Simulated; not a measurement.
# NH2O (doublet): wave-function methods side by side at distance N1–O2 = 1.869 Å, cc-pVDZ, part 2 of 2

Gaussian basis; cc-pVDZ, core rule «outside noble gas», up to 2 orbitals frozen. Earlier steps stand in the parts before.

## Step 11: CASSCF and MRCISD+Q, 13 electrons in 10 orbitals

Contents of in.yaml:

```yaml
crystal:
  periodic: [false, false, false]
  atoms:
    - {symbol: N, position_ang: [0.000000, -0.242228, 0.963926]}
    - {symbol: O, position_ang: [0.000000, 0.209145, -0.849750]}
    - {symbol: H, position_ang: [0.000000, 0.686007, 1.400914]}
    - {symbol: H, position_ang: [0.000000, -0.639753, -1.307585]}
basis:
  gaussian: {orbitals: cc-pVDZ}
magnetization: {spin_polarized: false, initial_magnetization: 1}
correlation: {method: fic_mrcisd_q, electrons: outside_noble_gas, active_space: {window: {electrons: 13, orbitals: 10}, shells: [{species: H, l: s, shell: 1}, {species: "N", l: s, shell: 2}, {species: "N", l: p, shell: 2}, {species: O, l: s, shell: 2}, {species: O, l: p, shell: 2}]}}
```

On the command line:

```bash
$ dft run in.yaml --threads 1 --pin off --events-out ev --progress --plain --max-ram 2393MiB
```

The log of the run, cut to the lines that bear on the results:

```text
Functional definition: HF
  name "HF"
  cite "Fock, Z. Phys. 61, 126 (1930) doi:10.1007/BF01340294"
  parent pbe
[...]
666 factors; integrals over basis functions are off by at most 1.7e-7 eV
[...]
mean field -3545.68303697 eV, -130.3014482583 hartree, gradient 1.7e-6 eV, S^2 0.750000; 6 other end points of the search recorded, 0 dependent functions left out
reference -3545.68303697 eV, -130.3014482583 hartree; 9, 8 occupied and 29, 30 virtual orbitals, 666 factors
state -3549.44982743 eV, -130.4398752546 hartree
contracted CI cycle   1: correlation 0.00000000 eV, 0.0000000000 hartree, residual 2.76e1 eV
contracted CI cycle   2: correlation -6.38361745 eV, -0.2345936145 hartree, residual 4.86e0 eV
contracted CI cycle   3: correlation -6.60192716 eV, -0.2426163481 hartree, residual 9.91e-1 eV
contracted CI cycle   4: correlation -6.61185142 eV, -0.2429810579 hartree, residual 2.54e-1 eV
contracted CI cycle   5: correlation -6.61249206 eV, -0.2430046010 hartree, residual 6.46e-2 eV
contracted CI cycle   6: correlation -6.61253197 eV, -0.2430060676 hartree, residual 1.42e-2 eV
contracted CI cycle   7: correlation -6.61253386 eV, -0.2430061373 hartree, residual 3.01e-3 eV
contracted CI cycle   8: correlation -6.61253395 eV, -0.2430061405 hartree, residual 6.44e-4 eV
state -3549.44982743 eV, -130.4398752546 hartree; corrected -3556.49488688 eV, -130.6987764141 hartree
Total energy: -3556.49488688 eV, -130.6987764141 hartree
Checks for a lower state left out: starts, orbital_swaps
```

Run time: 6.5 s. Hardware: 1 thread of Intel Xeon 6975P-C, shared host; peak memory 0.56 GiB.

From the report: 12,656 determinants; active occupations 2.00, 1.99, 1.98, 1.98, 1.97, 1.79, 1.02, 0.21, 0.03, 0.02.

## Step 12: CASSCF and NEVPT2, 13 electrons in 10 orbitals

Contents of in.yaml:

```yaml
crystal:
  periodic: [false, false, false]
  atoms:
    - {symbol: N, position_ang: [0.000000, -0.242228, 0.963926]}
    - {symbol: O, position_ang: [0.000000, 0.209145, -0.849750]}
    - {symbol: H, position_ang: [0.000000, 0.686007, 1.400914]}
    - {symbol: H, position_ang: [0.000000, -0.639753, -1.307585]}
basis:
  gaussian: {orbitals: cc-pVDZ}
magnetization: {spin_polarized: false, initial_magnetization: 1}
correlation: {method: sc_nevpt2, electrons: outside_noble_gas, active_space: {window: {electrons: 13, orbitals: 10}, shells: [{species: H, l: s, shell: 1}, {species: "N", l: s, shell: 2}, {species: "N", l: p, shell: 2}, {species: O, l: s, shell: 2}, {species: O, l: p, shell: 2}]}}
```

Same command.

The log of the run, cut to the lines that bear on the results:

```text
Functional definition: HF
  name "HF"
  cite "Fock, Z. Phys. 61, 126 (1930) doi:10.1007/BF01340294"
  parent pbe
[...]
666 factors; integrals over basis functions are off by at most 1.7e-7 eV
[...]
mean field -3545.68303697 eV, -130.3014482583 hartree, gradient 1.7e-6 eV, S^2 0.750000; 6 other end points of the search recorded, 0 dependent functions left out
reference -3545.68303697 eV, -130.3014482583 hartree; 9, 8 occupied and 29, 30 virtual orbitals, 666 factors
state -3549.44982743 eV, -130.4398752546 hartree
state -3549.44982743 eV, -130.4398752546 hartree; corrected -3555.40409514 eV, -130.6586905570 hartree
Total energy: -3555.40409514 eV, -130.6586905570 hartree
Checks for a lower state left out: starts, orbital_swaps
```

It took 2.7 s on 1 thread of Intel Xeon 6975P-C, shared host.

From the report: 12,656 determinants; active occupations 2.00, 1.99, 1.98, 1.98, 1.97, 1.79, 1.02, 0.21, 0.03, 0.02.

## Step 13: How many determinants matter

Natural occupations of the CASSCF valence state about the gap (report; correlated orbitals 3 to 10): 1.983, 1.977, 1.974, 1.794, 1.016, 0.211, 0.027, 0.025. The count of effectively unpaired electrons, Σ n²(2 − n)², is 1.29; a single determinant of this spin has 1.

## Step 14: Misses and costs

No level here is safe as a reference; RCCSDT(Q) serves as a yardstick only. Rows without a time come out of other runs: HF, MP2 and CCSD of CCSD(T), CCSDT of CCSDT(Q), CASSCF and MRCISD of the multireference runs. The times of RCCSD(T), UCCSD(T) include forces.

Differences are taken before rounding.

```csv
method,energy from the lowest RHF (kJ/mol),from RCCSDT(Q) (kJ/mol),time
RHF,0.0,+1047.4,
UHF,-139.2,+908.2,
RMP2,-926.8,+120.6,
UMP2,-862.3,+185.1,
CISD,-907.0,+140.4,3 s
RCCSD,-998.8,+48.6,
UCCSD,-999.4,+48.0,
RCCSD(T),-1037.4,+10.0,4.8 s
UCCSD(T),-1029.6,+17.8,6 s
BCCD(T),-1035.8,+11.6,3.9 s
RCCSDT,-1042.1,+5.3,
UCCSDT,-1042.8,+4.6,
RCCSDT(Q),-1047.4,0,30 s
UCCSDT(Q),-1048.5,-1.0,28 s
CASSCF pair,-199.9,+847.6,
NEVPT2 pair,-947.1,+100.4,0.45 s
MRCISD pair,-966.0,+81.4,
MRCISD+Q pair,-1032.2,+15.3,0.75 s
CASSCF valence,-363.4,+684.0,
NEVPT2 valence,-937.9,+109.5,2.7 s
MRCISD valence,-1001.5,+46.0,
MRCISD+Q valence,-1043.2,+4.2,6.5 s
```

Among the levels timed on like hardware and quicker than the yardstick, those that no quicker one beats, quickest first: NEVPT2 pair (0.45 s, +100.4 kJ/mol); MRCISD+Q pair (0.75 s, +15.3 kJ/mol); BCCD(T) (3.9 s, +11.6 kJ/mol); RCCSD(T) (4.8 s, +10.0 kJ/mol); MRCISD+Q valence (6.5 s, +4.2 kJ/mol); UCCSDT(Q) (28 s, -1.0 kJ/mol).

## Step 15: Results

What follows sums up all 2 parts.

```
                      quantity          value
RCCSDT(Q) below the RHF energy    -10.8558 eV
           RMP2 from RCCSDT(Q)  +120.6 kJ/mol
           UMP2 from RCCSDT(Q)  +185.1 kJ/mol
          RCCSD from RCCSDT(Q)   +48.6 kJ/mol
       RCCSD(T) from RCCSDT(Q)   +10.0 kJ/mol
       UCCSD(T) from RCCSDT(Q)   +17.8 kJ/mol
      UCCSDT(Q) from RCCSDT(Q)    -1.0 kJ/mol
    NEVPT2 pair from RCCSDT(Q)  +100.4 kJ/mol
  MRCISD+Q pair from RCCSDT(Q)   +15.3 kJ/mol
 NEVPT2 valence from RCCSDT(Q)  +109.5 kJ/mol
                 T1 diagnostic          0.035
effectively unpaired electrons           1.29
```

**Reading.** RCCSD(T) lands +10.0 kJ/mol from the yardstick (1.0 % of the correlation energy). CCSD(T) misses by +10.0 kJ/mol on the restricted determinant and by +17.8 kJ/mol on the unrestricted one; the two need not hold the same state or core. The occupations show some static correlation. Warnings: spin contamination.
